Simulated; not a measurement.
# AlPH (quartet): one geometry, many settings at distance Al1–H3 = 1.739 Å

Aim: run AlPH (quartet) at one geometry under a spread of methods and options, and see what each costs and gives.

Program: an electronic-structure code, Gaussian basis. Level of theory: the settings change from run to run. These are calculated values, not measurements.

18 further runs of the same task are left out: 14 that didn't finish, 4 set aside as unsound or not needed.

## Step 1: The geometry

The geometry derives from a PBE0/def2-TZVP stationary point (not a proven minimum). One bond is set to the value named and the two fragments are kept rigid.

3 atoms, charge 0, spin multiplicity 4.

Atoms are counted from 1 here; the program's logs count them from 0.

Bond lengths: Al1–P2 2.386 Å, Al1–H3 1.739 Å. Angles: P2–Al1–H3 114.3°.

## Step 2: HF/6-31G

in.yaml

```yaml
crystal:
  periodic: [false, false, false]
  atoms:
    - {symbol: Al, position_ang: [0.000000, -0.109580, 1.236704]}
    - {symbol: P, position_ang: [0.000000, 0.049125, -1.144245]}
    - {symbol: H, position_ang: [0.000000, 1.423762, 2.057060]}
basis:
  gaussian: {orbitals: 6-31G}
magnetization: {spin_polarized: false, initial_magnetization: 3}
hamiltonian: {xc: hf}
output: {orbitals: {seedname: orbitals}}
```

Started as:

```sh
$ dft run in.yaml --threads 1 --pin off --events-out ev --progress --plain --max-ram 2393MiB
```

The log of the run:

```text
Functional definition: HF
  name "HF"
  cite "Fock, Z. Phys. 61, 126 (1930) doi:10.1007/BF01340294"
  parent pbe
  exchange = exact_x
  correlation = 0
310 factors; integrals over basis functions are off by at most 1.5e-4 eV
mean field evaluation 1: about -15866.6625 eV, gradient 6.2e0 eV
mean field evaluation 2: about -15866.6655 eV, gradient 6.2e0 eV
mean field evaluation 4: about -15867.3317 eV, gradient 8.5e-1 eV
mean field evaluation 8: about -15867.3574 eV, gradient 3.1e-3 eV
mean field evaluation 16: about -15866.9335 eV, gradient 1.9e0 eV
mean field evaluation 32: about -15867.3512 eV, gradient 1.4e-1 eV
mean field -15867.35744638 eV, -583.1146308733 hartree, gradient 1.0e-5 eV, S^2 3.750000; 2 other end points of the search recorded, 0 dependent functions left out
reference -15867.35744638 eV, -583.1146308733 hartree; 16, 13 occupied and 12, 15 virtual orbitals, 310 factors
Total energy: -15867.35744638 eV, -583.1146308733 hartree
```

Wall time 0.24 s (1 thread of Arm Neoverse V2, shared host).

## Step 3: CCSDT on ROHF/6-31G

in.yaml, as its differences from that of step 2:

```diff
@@ -9,3 +9,3 @@
 magnetization: {spin_polarized: false, initial_magnetization: 3}
-hamiltonian: {xc: hf}
-output: {orbitals: {seedname: orbitals}}
+correlation: {method: ccsdt, electrons: valence}
+output: {forces: true}
```

The command is unchanged.

The log of the run, shortened:

```text
Functional definition: HF
  name "HF"
  cite "Fock, Z. Phys. 61, 126 (1930) doi:10.1007/BF01340294"
  parent pbe
[...]
558 factors; integrals over basis functions are off by at most 1.1e-7 eV
[...]
mean field -15867.35754381 eV, -583.1146344537 hartree, gradient 7.5e-6 eV, S^2 3.750000; 4 other end points of the search recorded, 0 dependent functions left out
determinant -15867.35754381 eV, -583.1146344537 hartree, with singles and doubles -15869.28449833 eV, -583.1854487261 hartree
determinant -15865.70786615 eV, -583.0540099179 hartree, with singles and doubles -15867.88309957 eV, -583.1339482716 hartree
determinant -15865.18567226 eV, -583.0348196465 hartree, with singles and doubles -15867.52019888 eV, -583.1206119175 hartree
10 core orbitals not correlated: weight in the atoms' cores, before any rotation towards them, 1.000 or more for the frozen orbitals, at most 0.000 for the correlated occupied ones
reference -15867.35754381 eV, -583.1146344537 hartree; 6, 3 occupied and 12, 15 virtual orbitals, 558 factors
second order -1.33476890 eV of doubles, -0.04193294 eV of singles
cycle   1  -1.71145432 eV  change   -3.3e-1 eV  update   6.9e-2
[...]
cycle  19  -1.98777540 eV  change   -5.8e-7 eV  update   4.6e-7
[...]
Total energy: -15869.34531920 eV, -583.1876838522 hartree
Atom 0 at     0.000000    -0.109580     1.236704 Å, force     0.000000     0.440204     1.469761 eV/Å
Atom 1 at     0.000000     0.049125    -1.144245 Å, force     0.000000     0.098343    -1.147718 eV/Å
Atom 2 at     0.000000     1.423762     2.057060 Å, force    -0.000000    -0.538547    -0.322042 eV/Å
Dipole moment:    -0.000000    -0.182877     0.184731 e Å
```

Run time: 4 s. Hardware: 1 thread of Arm Neoverse V2, shared host.

From the report: correlation -1.9878 eV; T1 0.030; largest double amplitude 0.04.

## Step 4: CASSCF(7,5)/6-31G*

in.yaml, as its differences from that of step 3:

```diff
@@ -7,5 +7,5 @@
 basis:
-  gaussian: {orbitals: 6-31G}
+  gaussian: {orbitals: "6-31G*"}
 magnetization: {spin_polarized: false, initial_magnetization: 3}
-correlation: {method: ccsdt, electrons: valence}
+correlation: {active_space: {window: {electrons: 7, orbitals: 5}}}
 output: {forces: true}
```

Same command.

The log of the run, shortened:

```text
Functional definition: HF
  name "HF"
  cite "Fock, Z. Phys. 61, 126 (1930) doi:10.1007/BF01340294"
  parent pbe
[...]
362 factors; integrals over basis functions are off by at most 9.7e-4 eV
[...]
mean field -15868.13570634 eV, -583.1432313995 hartree, gradient 1.7e-6 eV, S^2 3.750000; 2 other end points of the search recorded, 0 dependent functions left out
reference -15868.13570634 eV, -583.1432313995 hartree; 16, 13 occupied and 24, 27 virtual orbitals, 362 factors
state -15868.13738832 eV, -583.1432932108 hartree
[...]
Total energy: -15868.13738832 eV, -583.1432932108 hartree
Atom 0 at     0.000000    -0.109580     1.236704 Å, force     0.000000     1.316126     0.658854 eV/Å
Atom 1 at     0.000000     0.049125    -1.144245 Å, force    -0.000000    -0.022915    -0.002848 eV/Å
Atom 2 at     0.000000     1.423762     2.057060 Å, force    -0.000000    -1.293211    -0.656006 eV/Å
Dipole moment:    -0.000000    -0.223836     0.257263 e Å
```

Wall time 0.75 s (1 thread of Arm Neoverse V2, shared host).

From the report: 10 determinants; active occupations 2.00, 2.00, 1.00, 1.00, 1.00.

## Step 5: CCSD(T) on ROHF/def2-mTZVP

in.yaml, as its differences from that of step 4:

```diff
@@ -7,5 +7,4 @@
 basis:
-  gaussian: {orbitals: "6-31G*"}
+  gaussian: {orbitals: def2-mTZVP, fitting: {mean_field: def2-universal-jkfit}}
 magnetization: {spin_polarized: false, initial_magnetization: 3}
-correlation: {active_space: {window: {electrons: 7, orbitals: 5}}}
-output: {forces: true}
+correlation: {method: ccsd_t, electrons: outside_noble_gas, diis_vectors: 1}
```

Same command.

The log of the run, shortened:

```text
Functional definition: HF
  name "HF"
  cite "Fock, Z. Phys. 61, 126 (1930) doi:10.1007/BF01340294"
  parent pbe
[...]
274 factors; integrals over basis functions are off by at most 8.6e-1 eV
[...]
mean field -15869.01034671 eV, -583.1753738401 hartree, gradient 2.0e-6 eV, S^2 3.750000; 5 other end points of the search recorded, 0 dependent functions left out
[...]
determinant -15869.01034671 eV, -583.1753738401 hartree, with singles and doubles -15872.76068136 eV, -583.3131960963 hartree
determinant -15867.25458200 eV, -583.1108506771 hartree, with singles and doubles -15871.18603562 eV, -583.2553289327 hartree
determinant -15866.97169402 eV, -583.1004547355 hartree, with singles and doubles -15870.89059452 eV, -583.2444716725 hartree
determinant -15866.72729621 eV, -583.0914732818 hartree, with singles and doubles -15870.86828093 eV, -583.2436516633 hartree
10 core orbitals not correlated: weight in the atoms' cores, before any rotation towards them, 1.000 or more for the frozen orbitals, at most 0.000 for the correlated occupied ones
reference -15869.01034671 eV, -583.1753738401 hartree; 6, 3 occupied and 31, 34 virtual orbitals, 274 factors
second order -2.88978774 eV of doubles, -0.08631273 eV of singles
cycle   1  -3.74449170 eV  change   -9.9e-2 eV  update   1.8e-2
[...]
cycle  15  -3.76187957 eV  change    3.5e-6 eV  update   7.9e-6
perturbative correction -0.11646873 eV, -0.0042801468 hartree
Total energy: -15872.88869501 eV, -583.3179005111 hartree
```

It took 1.4 s on 1 thread of Arm Neoverse V2, shared host.

From the report: correlation -3.8783 eV; T1 0.029; largest double amplitude 0.03.

## Step 6: NEVPT4(SD)(7,6)/def2-SVP

in.yaml

```yaml
crystal:
  periodic: [false, false, false]
  atoms:
    - {symbol: Al, position_ang: [0.000000, -0.109580, 1.236704]}
    - {symbol: P, position_ang: [0.000000, 0.049125, -1.144245]}
    - {symbol: H, position_ang: [0.000000, 1.423762, 2.057060]}
basis:
  gaussian: {orbitals: def2-SVP}
magnetization: {spin_polarized: false, initial_magnetization: 3}
correlation: {method: fic_nevpt4_sd, electrons: outside_noble_gas, active_space: {window: {electrons: 7, orbitals: 6}}}
accuracy: high
```

Launched as before.

The log of the run, shortened:

```text
Functional definition: HF
  name "HF"
  cite "Fock, Z. Phys. 61, 126 (1930) doi:10.1007/BF01340294"
  parent pbe
[...]
703 factors; integrals over basis functions are off by at most 3.9e-9 eV
[...]
mean field -15863.86995247 eV, -582.9864678359 hartree, gradient 5.3e-8 eV, S^2 3.750000; 2 other end points of the search recorded, 0 dependent functions left out
reference -15863.86995247 eV, -582.9864678359 hartree; 16, 13 occupied and 25, 28 virtual orbitals, 703 factors
state -15864.31423854 eV, -583.0027950479 hartree
state -15864.31423854 eV, -583.0027950479 hartree; corrected -15868.02210059 eV, -583.1390564651 hartree
state -15864.31000373 eV, -583.0026394214 hartree
state -15864.31000373 eV, -583.0026394214 hartree; corrected -15868.00828851 eV, -583.1385488804 hartree
state -15864.31423854 eV, -583.0027950479 hartree; corrected -15868.02210059 eV, -583.1390564651 hartree
the orbitals are reached from a further start. From the first start the search ends at -15864.30999839 eV, -583.0026392253 hartree
Total energy: -15868.02210059 eV, -583.1390564651 hartree
```

Wall time 3.2 s (1 thread of Arm Neoverse V2, shared host).

From the report: 55 determinants; active occupations 1.99, 1.98, 1.00, 1.00, 1.00, 0.03.

## Step 7: The runs in one table

Where basis and cores are those of an earlier FCI/6-31G run (-15869.3468 eV), and the state is the same kind, the miss against it is given.

```tsv
level	correlated	functions	energy (eV)	from FCI (meV)	time
HF/6-31G		28	-15867.3574	1989.3	0.24 s
CCSDT on ROHF/6-31G	valence	28	-15869.3453	1.5	4 s
CASSCF(7,5)/6-31G*		40	-15868.1374		0.75 s
CCSD(T) on ROHF/def2-mTZVP	outside noble gas	47	-15872.8887		1.4 s
NEVPT4(SD)(7,6)/def2-SVP	outside noble gas	41	-15868.0221		3.2 s
```

## Step 8: Summary of results

```
quantity                     value
    runs                         5
quickest          HF/6-31G, 0.24 s
 slowest  CCSDT on ROHF/6-31G, 4 s
```

What this shows: Total energies in different bases, with other cores or another treatment of relativity can't be set against each other. CCSDT on ROHF/6-31G took 17 times as long as HF/6-31G; the jobs differ in more than the method. Hartree-Fock, CASSCF and CASCI lack dynamic correlation by design.
